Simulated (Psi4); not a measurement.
**SO2F2 (SMILES O=S(=O)(F)F): CAM-B3LYP/6-311+G(d,p)**

Aim: the vertical electron affinity of SO2F2 at CAM-B3LYP/6-311+G**, from 2 runs. 

The calculation is run with Psi4 1.11.

**Measured values to compare with.**

NIST CCCBDB quotes, for the gas: dipole moment 1.12 D.

The runs below are set against these values where they give the same quantity.

### Step 1. The structure to begin with

SO2F2 has 5 atoms, charge 0, and is taken as a singlet. SMILES: `O=S(=O)(F)F`. The coordinates come from a PBE0-D4/def2-TZVP relaxation.

Bond lengths: O1–S2 1.404 Å, S2–O3 1.404 Å, S2–F4 1.539 Å, S2–F5 1.539 Å. Angles: O1–S2–O3 124.9°, O1–S2–F4 108.1°, O1–S2–F5 108.1°, O3–S2–F4 108.1°, O3–S2–F5 108.1°, F4–S2–F5 95.6°.

### Step 2. Energy and gradient at CAM-B3LYP/6-311+G(d,p)

f2o2s.json

```json
{
  "schema_name": "qcschema_input",
  "schema_version": 1,
  "molecule": {
    "schema_name": "qcschema_molecule",
    "schema_version": 2,
    "symbols": ["O", "S", "O", "F", "F"],
    "geometry": [-0.73359168, -0.28553762, 2.68662363, 0.13398158, -0.18311446, 0.18122474, 2.13463463, -1.62932186, -0.79122833, -2.15598854, -0.50569071, -1.58245666, 0.620964, 2.60366465, -0.49397441],
    "molecular_charge": 0,
    "molecular_multiplicity": 1,
    "fix_symmetry": "c1",
    "fix_com": true,
    "fix_orientation": true
  },
  "driver": "gradient",
  "model": {
    "method": "cam-b3lyp",
    "basis": "6-311+G**"
  },
  "keywords": {
    "puream": true,
    "e_convergence": 1e-09,
    "d_convergence": 1e-08,
    "scf_type": "pk",
    "dft_radial_points": 99,
    "dft_spherical_points": 590,
    "scf_properties": ["QUADRUPOLE", "WIBERG_LOWDIN_INDICES", "MAYER_INDICES"]
  }
}
```

Launch:

```bash
psi4 --qcschema f2o2s.json -n 1 --memory 1600MB
```

stdout:

```text
[...]
                   'protocols': {'error_correction': {'default_policy': True, 'policies': None},
                                 'native_files': 'none',
[...]
  Running in c1 symmetry.
[...]
  Nuclear repulsion =  291.836081374620903
[...]
  Multiplicity = 1
[...]
  Nalpha       = 25
  Nbeta        = 25
[...]
    Number of basis functions: 118
[...]
   @RKS iter   1:  -747.93499877929696    8.34909e-01   8.71608e-03 ADIIS/DIIS
[...]
   @RKS iter  12:  -748.28158235277931    2.27374e-13   5.00542e-09 DIIS
[...]
    Orbital Energies [Eh]
    ---------------------
    Doubly Occupied:
       1A    -89.272259     2A    -24.861054     3A    -24.861036
       4A    -19.274748     5A    -19.274730     6A     -8.332192
       7A     -6.297393     8A     -6.296291     9A     -6.292739
      10A     -1.475911    11A     -1.396892    12A     -1.270249
      13A     -1.202716    14A     -0.831888    15A     -0.749059
      16A     -0.679828    17A     -0.670216    18A     -0.619343
      19A     -0.615257    20A     -0.588547    21A     -0.566123
      22A     -0.523555    23A     -0.511431    24A     -0.467529
      25A     -0.451770
[...]
  @RKS Final Energy:  -748.28158235277931
   => Energetics <=
    Nuclear Repulsion Energy =            291.8360813746209033
    One-Electron Energy =               -1612.2596293141082242
    Two-Electron Energy =                 620.2896258387370381
    DFT Exchange-Correlation Energy =     -48.1476602520289418
    Empirical Dispersion Energy =           0.0000000000000000
    VV10 Nonlocal Energy =                  0.0000000000000000
    Total Energy =                       -748.2815823527793100
[...]
 Multipole Moments:
 ------------------------------------------------------------------------------------
     Multipole            Electronic (a.u.)      Nuclear  (a.u.)        Total (a.u.)
 ------------------------------------------------------------------------------------
 L = 1.  Multiply by 2.5417464519 to convert [e a0] to [Debye]
 Dipole X            :          0.2894965           -0.4631720           -0.1736755
 Dipole Y            :         -0.3957614            0.6330583            0.2372969
 Dipole Z            :          0.3900075           -0.6251214           -0.2351139
 Magnitude           :                                                    0.3764991
 L = 2.  Multiply by 1.3450342976 to convert [e a0^2] to [Debye ang]
 Quadrupole XX       :       -112.0805440           86.3507369          -25.7298071
 Quadrupole XY       :          3.1695641           -2.1774457            0.9921185
[...]
  -Total Gradient:
     Atom            X                  Y                   Z
    ------   -----------------  -----------------  -----------------
       1        0.007538243362    -0.000014468775    -0.019213727138
       2       -0.008759005344     0.011967337817    -0.011936188202
       3       -0.015429068325     0.010764693907     0.008625433979
       4        0.020956433344     0.002754910165     0.016230783120
       5       -0.004289880398    -0.025494647238     0.006312717720
[...]
```

The result, in JSON:

```text
{
 "driver": "gradient",
 "model": {
  "method": "cam-b3lyp",
  "basis": "6-311+G**"
 },
 "success": true,
 "return_result": [0.007538243362068708, -1.4468774528876268e-05, -0.019213727138255587, -0.008759005343733358, 0.011967337816988829, -0.011936188202264046, -0.015429068324974426, 0.010764693906544498, 0.008625433979284614, 0.020956433343556347, 0.00275491016516044, 0.016230783119563552, -0.004289880398293144, -0.025494647238242296, 0.006312717719505055],
 "properties": {
  "calcinfo_nbasis": 118,
  "calcinfo_nmo": 118,
  "calcinfo_nalpha": 25,
  "calcinfo_nbeta": 25,
  "calcinfo_natom": 5,
  "nuclear_repulsion_energy": 291.8360813746209,
  "return_energy": -748.2815823527793,
  "return_gradient": [0.007538243362068708, -1.4468774528876268e-05, -0.019213727138255587, -0.008759005343733358, 0.011967337816988829, -0.011936188202264046, -0.015429068324974426, 0.010764693906544498, 0.008625433979284614, 0.020956433343556347, 0.00275491016516044, 0.016230783119563552, -0.004289880398293144, -0.025494647238242296, 0.006312717719505055],
  "scf_one_electron_energy": -1612.2596293141082,
  "scf_two_electron_energy": 620.289625838737,
  "scf_xc_energy": -48.14766025202894,
  "scf_dipole_moment": [-0.1736754890484869, 0.23729687615819484, -0.23511392582155366],
  "scf_total_energy": -748.2815823527793,
  "scf_total_gradient": [0.007538243362068708, -1.4468774528876268e-05, -0.019213727138255587, -0.008759005343733358, 0.011967337816988829, -0.011936188202264046, -0.015429068324974426, 0.010764693906544498, 0.008625433979284614, 0.020956433343556347, 0.00275491016516044, 0.016230783119563552, -0.004289880398293144, -0.025494647238242296, 0.006312717719505055],
  "scf_iterations": 12
 }
}
```

It took 28 s on 1 thread of AMD EPYC 9R45 (Zen 5), shared host; peak memory 0.88 GiB.

### Step 3. The doublet anion: the energy at UCAM-B3LYP/6-311+G(d,p)

calc.py

```python
import psi4

psi4.set_memory(1600000000)
psi4.set_num_threads(1)
psi4.core.set_output_file('f2o2s.out', False)

geom = psi4.geometry("""
-1 2
O     -0.73359168    -0.28553762     2.68662363
S      0.13398158    -0.18311446     0.18122474
O      2.13463463    -1.62932186    -0.79122833
F     -2.15598854    -0.50569071    -1.58245666
F      0.62096400     2.60366465    -0.49397441
units au
symmetry c1
""")

psi4.set_options({
    'reference': 'uks',
    'puream': True,
    'e_convergence': 1e-09,
    'd_convergence': 1e-08,
    'scf_type': 'pk',
    'dft_radial_points': 99,
    'dft_spherical_points': 590,
    'maxiter': 200,
})

energy_value, wavefunction = psi4.energy("cam-b3lyp/6-311+G**", return_wfn=True)
psi4.oeprop(wavefunction, "MULLIKEN_CHARGES", "WIBERG_LOWDIN_INDICES", "MAYER_INDICES")
print('E =', round(energy_value, 9))
```

Launch:

```bash
python calc.py
```

f2o2s.out:

```text
[...]
  Running in c1 symmetry.
[...]
  Nuclear repulsion =  291.836081374620960
[...]
  Multiplicity = 2
[...]
  Nalpha       = 26
  Nbeta        = 25
[...]
    Number of basis functions: 118
[...]
   @UKS iter   1:  -747.83923318064660    9.30675e-01   9.24844e-03 ADIIS/DIIS
[...]
   @UKS iter  16:  -748.25226777402020   -4.09273e-11   7.77225e-09 DIIS
[...]
   @S^2 Observed:                7.507659273E-01
[...]
    Orbital Energies [Eh]
    ---------------------
    Alpha Occupied:
       1A    -89.053483     2A    -24.651088     3A    -24.651066
       4A    -19.068404     5A    -19.068389     6A     -8.115190
       7A     -6.079525     8A     -6.078838     9A     -6.075700
      10A     -1.269357    11A     -1.192137    12A     -1.067441
      13A     -1.000837    14A     -0.631830    15A     -0.546826
      16A     -0.480169    17A     -0.468896    18A     -0.419372
      19A     -0.412393    20A     -0.387180    21A     -0.370810
      22A     -0.326861    23A     -0.312134    24A     -0.268032
      25A     -0.253451    26A      0.055805
    Alpha Virtual:
[...]
  @UKS Final Energy:  -748.25226777402020
   => Energetics <=
    Nuclear Repulsion Energy =            291.8360813746209601
    One-Electron Energy =               -1622.5279771061673273
    Two-Electron Energy =                 630.7028263882405099
    DFT Exchange-Correlation Energy =     -48.2631984307144251
    Empirical Dispersion Energy =           0.0000000000000000
    VV10 Nonlocal Energy =                  0.0000000000000000
    Total Energy =                       -748.2522677740201971
[...]
 Multipole Moments:
 ------------------------------------------------------------------------------------
     Multipole            Electronic (a.u.)      Nuclear  (a.u.)        Total (a.u.)
 ------------------------------------------------------------------------------------
 L = 1.  Multiply by 2.5417464519 to convert [e a0] to [Debye]
 Dipole X            :         -0.8826415            0.7479968           -0.1346447
 Dipole Y            :          1.2063588           -1.0223140            0.1840448
 Dipole Z            :         -1.1939623            1.0118444           -0.1821179
 Magnitude           :                                                    0.2918366
[...]
  Mulliken Charges: (a.u.)
   Center  Symbol    Alpha    Beta     Spin     Total
       1     O     3.67546  4.13125 -0.45578  0.19329
       2     S     9.81449  7.62433  2.19016 -1.43882
       3     O     3.67535  4.13121 -0.45585  0.19344
       4     F     4.41734  4.55660 -0.13926  0.02606
       5     F     4.41735  4.55662 -0.13926  0.02603
   Total alpha = 26.00000, Total beta = 25.00000, Total charge = -1.00000
  Mayer Bond Indices:
  Total Bond Index:
[...]
```

The script printed:

```text
Memory set to   1.490 GiB by Python driver.
  Threads set to 1 by Python driver.
E = -748.252267774
```

Wall time 35 s (1 thread of AMD EPYC 9R45 (Zen 5), shared host); peak memory 0.88 GiB.

### Step 4. What came out

Level: CAM-B3LYP/6-311+G**.

| quantity | value |
| --- | --- |
| singlet SO2F2: total energy | -748.28158 Eh |
| singlet SO2F2: dipole moment | 0.96 D |
| singlet SO2F2: HOMO energy | -12.29 eV |
| singlet SO2F2: LUMO energy | 0.04 eV |
| singlet SO2F2: HOMO–LUMO gap | 12.33 eV |
| singlet SO2F2: largest force on an atom | 1.370 eV/Å |
| doublet anion: total energy | -748.25227 Eh |
| doublet anion: HOMO energy (highest over α and β) | 1.52 eV |
| doublet anion: LUMO energy (lowest over α and β) | 4.21 eV |
| doublet anion: ⟨S²⟩ | 0.751 |
| vertical electron affinity (to the doublet anion) | -0.798 eV |

In words: The anion lies 0.80 eV (77.0 kJ/mol) above the neutral: the electron isn't bound at this level, and such a value depends on the basis. The largest force (singlet SO2F2) is 1.37 eV/Å: the shape isn't a stationary point for this species at this level. At CAM-B3LYP/6-311+G**: The measured dipole moment is 1.12 D (NIST CCCBDB); the computed value is 0.16 D (15 %) too low. Mulliken charges (doublet anion) run from -1.44 on S2 to +0.19 on O3; in a basis this large or diffuse they mean little. The HOMO (doublet anion) lies at positive energy, 1.52 eV; only total energies tell whether the electron is bound.
